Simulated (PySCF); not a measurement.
## TDDFT beside published excitation energies

Published values to compare with (the computed states carry no symmetry labels, so the two lists aren't matched line by line):

| state | E (eV) | f | kind of transition | source |
| --- | --- | --- | --- | --- |
| 3A2(n→π*) | 2.14 |  | 0-0 transition | [1] |
| 1A2(n→π*) | 2.33 |  | 0-0 transition | [1] |
| 3A2(n→π*) | 2.33 |  | vertical absorption | [2] |
| 1A2(n→π*) | 2.53 |  | vertical absorption | [2] |
| 3A1(π→π*) | 3.45 |  | vertical absorption | [2] |
| 1B2(n→4s) | 5.49 |  | 0-0 transition | [1] |
| 1B2(n→3s) | 5.56 | 0.052 | vertical absorption | [2] |
| 1A1(π→π*) | 5.64 |  | 0-0 transition | [1] |
| 1A1(π→π*) | 5.88 | 0.242 | vertical absorption | [2] |
| 1B2(n→4p) | 6.40 |  | 0-0 transition | [1] |
| 1B2(n→3p) | 6.51 | 0.028 | vertical absorption | [2] |
| 1A1(n→4p) | 6.52 |  | 0-0 transition | [1] |
| 1A1(n→3p) | 6.61 | 0.023 | vertical absorption | [2] |

[1] measured, gas; Loos, Lipparini, Boggio-Pasqua, Scemama, Jacquemin (2019), arXiv:1912.04173, literature columns
[2] computed, theoretical best estimate (aug-cc-pVTZ, frozen core, CC3 geometry), gas; Veril, Scemama, Caffarel, Lipparini, Boggio-Pasqua, Jacquemin, Loos, WIREs Comput. Mol. Sci. 2021, 11, e1517 (QUESTDB)

Compound: thioacetone, C3H6S.
SMILES: `CC(C)=S`

Computed with PySCF 2.14.0, density-fitted response routines, TDDFT CAM-B3LYP/aug-cc-pVTZ, vertical, gas phase, core orbitals frozen in the response. Geometry: PBE0-D3(BJ)/def2-TZVP; no solvent, vibrations or thermal averaging.

Computed singlets: 2.60 eV (f 0.000); 5.49 eV (f 0.055); 5.78 eV (f 0.257); 6.33 eV (f 0.017); 6.45 eV (f 0.020); 6.49 eV (f 0.000); 6.51 eV (f 0.000); 6.58 eV (f 0.006); 6.94 eV (f 0.011); 7.04 eV (f 0.087). Computed triplets (Tamm–Dancoff): 2.16, 3.26, 5.41, 5.75 eV.

Task: How does the lowest computed singlet compare with the best estimate listed for the lowest singlet (vertical absorption)?

Result: 2.60 eV against 2.53 eV for 1A2(n→π*) [2]: a difference of +0.07 eV. Geometry and basis of the two calculations needn't be the same.

Task: How does the lowest computed triplet compare with the best estimate listed for the lowest triplet (vertical absorption)?

Result: 2.16 eV against 2.33 eV for 3A2(n→π*) [2]: a difference of -0.17 eV. Geometry and basis of the two calculations needn't be the same.

Adiabatic (Te) and 0-0 energies refer to the relaxed excited state and aren't the vertical quantity computed here.

The TDDFT CAM-B3LYP/aug-cc-pVTZ run behind this (10 atoms in its input) took 32 s of wall time on one thread of Arm Neoverse V2, with a peak memory of 1.2 GiB. The host was shared, so the time is rough.
